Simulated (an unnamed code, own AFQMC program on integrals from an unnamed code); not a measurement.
# H₂OF (doublet): AFQMC on the coupled-cluster ladder at distance O1–H3 along a hydrogen transfer = 1.245 Å, cc-pVTZ, part 2 of 2

unnamed code, Gaussian basis, and an in-house AFQMC program on its integrals; all values are calculated; cc-pVTZ, frozen cores. The steps go on from the part before.

## 8. wB97M-V (unrestricted)

The input, in.yaml:

```yaml
crystal:
  periodic: [false, false, false]
  atoms:
    - {symbol: O, position_ang: [-1.237943, -0.025232, 0.000000]}
    - {symbol: H, position_ang: [-1.487252, 0.901344, 0.000000]}
    - {symbol: H, position_ang: [0.007057, -0.025232, 0.000000]}
    - {symbol: F, position_ang: [1.121057, -0.025232, 0.000000]}
basis:
  gaussian: {orbitals: cc-pVTZ}
magnetization: {spin_polarized: true, initial_magnetization: 1}
hamiltonian: {xc: {name: wB97M-V}}
output: {orbitals: {seedname: orbitals}}
```

Started as:

```
$ dft run in.yaml --threads 1 --pin off --events-out ev --progress --plain --max-ram 5632MiB --backend cpu
```

Standard output:

```text
Functional definition: wB97M-V
  name "wB97M-V"
  cite "Mardirossian & Head-Gordon, J. Chem. Phys. 144, 214110 (2016) doi:10.1063/1.4952647"
  cite "Becke, J. Chem. Phys. 107, 8554 (1997) doi:10.1063/1.475007"
  cite "Vydrov & Van Voorhis, J. Chem. Phys. 133, 244103 (2010) doi:10.1063/1.3521275"
  # Of w^i u^j: cxij and so on, Table III.
  parameter omega = 0.3/bohr
  parameter cx = 0.15
  parameter cx01 = 1.007
  parameter cx10 = 0.259
  parameter css00 = 0.443
  parameter css04 = -1.437
  parameter css10 = -4.535
  parameter css20 = -3.390
  parameter css43 = 4.278
  parameter cos00 = 1.000
  parameter cos10 = 1.358
  parameter cos20 = 2.924
  parameter cos21 = -8.812
  parameter cos60 = -1.390
  parameter cos61 = 9.142
  parameter b = 6.0
  parameter c = 0.01
  gx(w, u) = 1 - cx + cx01*u + cx10*w
  gss(w, u) = css00 + css04*u^4 + css10*w + css20*w^2 + css43*w^4*u^3
  gos(w, u) = cos00 + cos10*w + (cos20 + cos21*u)*w^2 + (cos60 + cos61*u)*w^6
  exchange = spin_sum(e_x_unif_sr(omega)*gx(b97_w, b97_u_x)) + cx*exact_x_sr(omega) + exact_x_lr(omega)
  correlation = spin_sum(e_c_pw_mod_same_spin*gss(b97_w, b97_u_same))
      + integral(e_c_pw_mod_opposite_spin*gos(b97_w_opposite, b97_u_opposite)) + vv10(b, c)
433 factors; their error is unknown
96 factors; integrals over basis functions are off by at most 1.4e-5 eV
mean field evaluation 1: about -4791.7438 eV, gradient 2.6e1 eV
mean field evaluation 2: about -4790.9756 eV, gradient 3.3e1 eV
mean field evaluation 4: about -4793.8291 eV, gradient 9.6e-1 eV
mean field evaluation 8: about -4793.8431 eV, gradient 1.2e-1 eV
mean field evaluation 16: about -4793.8354 eV, gradient 7.6e-4 eV
mean field evaluation 32: about -4793.8334 eV, gradient 5.5e-2 eV
mean field -4793.83537462 eV, -176.1702006390 hartree, gradient 3.5e-6 eV, S^2 0.752860; 2 other end points of the search recorded, 0 dependent functions left out
reference -4793.83539382 eV, -176.1702013446 hartree; 10, 9 occupied and 78, 79 virtual orbitals, 433 factors
Total energy: -4793.83539382 eV, -176.1702013446 hartree
```

Wall time 9 s (1 thread of AMD EPYC 7R13 (Zen 3), shared host); peak memory 1.8 GiB.

From the report: ⟨S²⟩ of the determinant 0.753 (pure doublet: 0.75).

## 9. B2PLYP (unrestricted)

in.yaml: that of step 8 with these lines changed.

```diff
@@ -10,3 +10,3 @@
 magnetization: {spin_polarized: true, initial_magnetization: 1}
-hamiltonian: {xc: {name: wB97M-V}}
-output: {orbitals: {seedname: orbitals}}
+hamiltonian: {xc: {name: B2PLYP}}
+correlation: {electrons: outside_noble_gas}
```

Same command.

Standard output:

```text
Functional definition: B2PLYP
  name "B2PLYP"
  cite "Grimme, J. Chem. Phys. 124, 034108 (2006) doi:10.1063/1.2148954"
  cite "Becke, Phys. Rev. A 38, 3098 (1988) doi:10.1103/PhysRevA.38.3098"
  cite "Lee, Yang & Parr, Phys. Rev. B 37, 785 (1988) doi:10.1103/PhysRevB.37.785"
  parameter a = 0.53
  parameter c = 0.27
  exchange = (1 - a)*b88_x + a*exact_x
  correlation = (1 - c)*lyp_c + c*(mp2_os + mp2_ss)
537 factors; integrals over basis functions are off by at most 1.5e-3 eV
mean field evaluation 1: about -4786.4181 eV, gradient 2.6e1 eV
mean field evaluation 2: about -4786.4314 eV, gradient 2.6e1 eV
mean field evaluation 4: about -4788.3626 eV, gradient 4.2e0 eV
mean field evaluation 8: about -4788.4482 eV, gradient 1.2e-1 eV
mean field evaluation 16: about -4788.4485 eV, gradient 1.4e-4 eV
mean field evaluation 32: about -4788.4446 eV, gradient 8.7e-2 eV
mean field -4788.44847606 eV, -175.9722357682 hartree, gradient 6.8e-6 eV, S^2 0.753870; 2 other end points of the search recorded, 0 dependent functions left out
2 core orbitals not correlated: weight in the atoms' cores, before any rotation towards them, 1.000 or more for the frozen orbitals, at most 0.000 for the correlated occupied ones
reference -4788.44855356 eV, -175.9722386162 hartree; 8, 7 occupied and 78, 79 virtual orbitals, 537 factors
second order -15.51044308 eV of doubles, -0.00000000 eV of singles
Total energy: -4792.63637319 eV, -176.1261381491 hartree
```

Wall time 2.7 s (1 thread of AMD EPYC 7R13 (Zen 3), shared host); peak memory 1.8 GiB.

From the report: ⟨S²⟩ of the determinant 0.754 (pure doublet: 0.75).

## 10. CCSD(T) on UHF

in.yaml: that of step 9 with these lines changed.

```diff
@@ -8,5 +8,4 @@
 basis:
-  gaussian: {orbitals: cc-pVTZ}
+  gaussian: {orbitals: "def2-QZVPP.json"}
 magnetization: {spin_polarized: true, initial_magnetization: 1}
-hamiltonian: {xc: {name: B2PLYP}}
-correlation: {electrons: outside_noble_gas}
+correlation: {method: ccsd_t, electrons: outside_noble_gas}
```

Started as:

```
$ dft run in.yaml --threads 1 --pin off --events-out ev --progress --plain --max-ram 16896MiB --backend cuda --devices 0, --max-vram 18GiB
```

Standard output:

```text
Functional definition: HF
  name "HF"
  cite "Fock, Z. Phys. 61, 126 (1930) doi:10.1007/BF01340294"
  parent pbe
  exchange = exact_x
  correlation = 0
1092 factors; integrals over basis functions are off by at most 1.7e-3 eV
mean field evaluation 1: about -4772.6869 eV, gradient 2.4e1 eV
mean field evaluation 2: about -4772.6874 eV, gradient 2.4e1 eV
mean field evaluation 4: about -4774.6694 eV, gradient 2.1e0 eV
mean field evaluation 8: about -4774.7111 eV, gradient 1.5e-1 eV
mean field evaluation 16: about -4774.7043 eV, gradient 6.7e-1 eV
mean field evaluation 32: about -4774.1635 eV, gradient 1.2e0 eV
mean field evaluation 64: about -4772.9768 eV, gradient 6.2e0 eV
mean field evaluation 96: about -4772.3568 eV, gradient 2.3e-1 eV
mean field evaluation 128: about -4772.3073 eV, gradient 1.6e-1 eV
mean field evaluation 160: about -4772.3378 eV, gradient 4.0e-1 eV
mean field evaluation 192: about -4774.1301 eV, gradient 4.6e-1 eV
mean field evaluation 224: about -4774.1337 eV, gradient 1.6e-2 eV
mean field -4774.71143095 eV, -175.4674086718 hartree, gradient 1.9e-6 eV, S^2 0.757062; 8 other end points of the search recorded, 0 dependent functions left out
determinant -4774.71143095 eV, -175.4674086718 hartree, with singles and doubles -4789.40483358 eV, -176.0073812588 hartree
determinant -4774.13399571 eV, -175.4461883179 hartree, with singles and doubles -4789.08648625 eV, -175.9956822104 hartree
determinant -4772.35851341 eV, -175.3809405472 hartree, with singles and doubles -4786.83394548 eV, -175.9129028639 hartree
determinant -4772.14468410 eV, -175.3730824647 hartree, with singles and doubles -4787.81167627 eV, -175.9488338074 hartree
determinant -4774.71143095 eV, -175.4674086718 hartree, with singles and doubles -4789.26791809 eV, -176.0023497075 hartree
determinant -4774.13399571 eV, -175.4461883179 hartree, with singles and doubles -4788.94717609 eV, -175.9905626561 hartree
2 core orbitals not correlated: weight in the atoms' cores, before any rotation towards them, 1.000 or more for the frozen orbitals, at most 0.000 for the correlated occupied ones
reference -4774.71143095 eV, -175.4674086718 hartree; 8, 7 occupied and 164, 165 virtual orbitals, 1092 factors
second order -14.31639114 eV of doubles, -0.00000000 eV of singles
cycle   1  -14.55648954 eV  change   -2.4e-6 eV  update   3.2e-6
perturbative correction -0.44182581 eV, -0.0162367990 hartree
Total energy: -4789.70974629 eV, -176.0185865944 hartree
```

It took 20 s on 1 × NVIDIA H100 80GB HBM3 with 1 thread of AMD EPYC 7R13 (Zen 3), shared host; peak host memory 1.8 GiB.

From the report: ⟨S²⟩ of the determinant 0.757 (pure doublet: 0.75); correlation -14.9983 eV; T1 0.015; largest double amplitude 0.04.

## 11. Phaseless AFQMC, CISD trial on UHF


Started as:

```
$ afqmc ham --method phaseless --trial cisd --walkers 1400 --populations 20 --least-time 60 --time-step 0.005 --steps-per-block 50 --equilibration-blocks 28 --max-blocks 4000 --target-error 0.00023 --factor-cut 1e-05 --start spin_pure --seed 8936 --release-times 0.24,0.51,0.99,1.5 --release-step 0.03 --release-every 4 --taylor-order 6
```

Standard output:

```text
orbitals 86  electrons 8 7  factors 536 of 537
reference energy -175.44657961 Eh
CCSD correlation -0.49604898 Eh in 14 cycles, weight of the determinant in the CISD state 0.8999
energy of the start -175.942296 Eh
 block  time / (1/Eh)  mean weight  energy / Eh
     1     0.250  1.0002  -175.941836
     2     0.500  1.0004  -175.949224
     3     0.750  1.0007  -175.953073
     4     1.000  1.0001  -175.953665
     5     1.250  1.0000  -175.953262
     6     1.500  0.9996  -175.954960
     7     1.750  0.9997  -175.956269
     8     2.000  1.0006  -175.953796
     9     2.250  1.0002  -175.953449
    10     2.500  1.0002  -175.955555
    11     2.750  0.9995  -175.959651
    13     3.250  1.0000  -175.955081
    15     3.750  0.9989  -175.956531
    17     4.250  0.9997  -175.958823
    19     4.750  0.9992  -175.958440
    21     5.250  1.0005  -175.958080
    23     5.750  1.0007  -175.958901
    25     6.250  0.9995  -175.957520
    27     6.750  0.9986  -175.960091
    29     7.250  1.0012  -175.960204
    31     7.750  1.0016  -175.956652
    33     8.250  1.0004  -175.958537
    35     8.750  0.9995  -175.957339
    37     9.250  0.9998  -175.956520
    39     9.750  0.9991  -175.956231
    41    10.250  0.9998  -175.956457
    43    10.750  1.0005  -175.953411
    45    11.250  1.0001  -175.956772
    47    11.750  1.0009  -175.955577
    49    12.250  0.9996  -175.954815
    51    12.750  0.9994  -175.955050
    53    13.250  1.0007  -175.958229
    55    13.750  1.0004  -175.956009
    57    14.250  0.9997  -175.958502
    59    14.750  0.9988  -175.955559
    61    15.250  0.9990  -175.958479
    63    15.750  0.9999  -175.956781
    65    16.250  1.0001  -175.957018
    67    16.750  0.9999  -175.953121
    69    17.250  0.9990  -175.957990
    71    17.750  0.9992  -175.952330
    73    18.250  0.9993  -175.956739
    75    18.750  1.0010  -175.956094
    77    19.250  0.9993  -175.962371
    79    19.750  1.0005  -175.953519
    81    20.250  0.9992  -175.956092
    83    20.750  1.0005  -175.955120
    85    21.250  1.0007  -175.955336
    87    21.750  1.0009  -175.950634
error from the spread of 20 populations
released: time / (1/Eh)  energy / Eh  error  mean overlap
  0.24  -175.956738  0.000381  1.0022
  0.51  -175.957371  0.000490  0.9994
  0.99  -175.958061  0.000765  0.9875
  1.50  -175.960086  0.001274  0.9634
energy -175.956225 +/- 0.000398 Eh
```

Hardware: 1 × NVIDIA H100 80GB HBM3 with 2 threads of AMD EPYC 7R13 (Zen 3), shared host.

Energy -4788.0128 ± 0.0108 eV. Caveats: constraint bias not in the error; error above the target.

## 12. AFQMC on the ladder

On the UHF determinant, counted from CCSD(T) (a yardstick, not exact):

```tsv
level	energy (eV)	from CCSD(T) (kJ/mol)	statistical error (kJ/mol)
HF	-4774.1446	+1337.2	
MP2	-4787.2794	+69.9	
CCSD	-4787.6428	+34.9	
CCSD(T)	-4788.0041	0.0	
Phaseless AFQMC, CISD trial, step 0.005, 1400 walkers	-4788.0128	-0.8	1.0
```

The functionals' totals stand on their own zeros and serve differences with other points: PBE -4791.035 eV; r2SCAN -4793.530 eV; PBE0 -4790.690 eV; B3LYP -4795.653 eV; wB97M-V -4793.835 eV; B2PLYP -4792.636 eV.

## 13. Summary of results

The summary covers parts 1 to 2.

| quantity | value |
| --- | --- |
| Phaseless AFQMC, CISD trial on UHF from CCSD(T) | -0.8 ± 1.0 kJ/mol |

What this shows: On UHF the phaseless walk with the CISD trial lies -0.8 kJ/mol from CCSD(T), within three error bars. Error bars are statistical and leave out the constraint, the time step and what remains of the start.
